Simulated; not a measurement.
Task: Ag2O in space group Pn-3m (No. 224; Ag on 4c, O on 2a) is relaxed with r²SCAN (plane waves, PAW). What lattice parameters of the conventional cell result?

Result: a = 4.757 Å.

Task: Is it a metal or does it have a gap at this level?

Result: A gap of 0.24 eV, direct.

Measured, for comparison: gap (eV) 1.20 [photoconductivity; temperature not stated; as given in Jiangang He, Cesare Franchini, Journal of Physics Condensed Matter (2017), arXiv:1706.08159] against 0.24 (no spin–orbit coupling); a (Å) 4.745 [0 K or low temperature; 15 K; as given in M. K. Gupta, R. Mittal, S. L. Chaplot et al., Journal of Applied Physics (2014), arXiv:1311.4701] against 4.757. The calculation is for a static lattice.

The r²SCAN relaxation kept the symmetry of its start. The run is not spin-polarised. Spin–orbit coupling is left out wherever it is not named.

Potentials: the later of the program's two PAW sets.
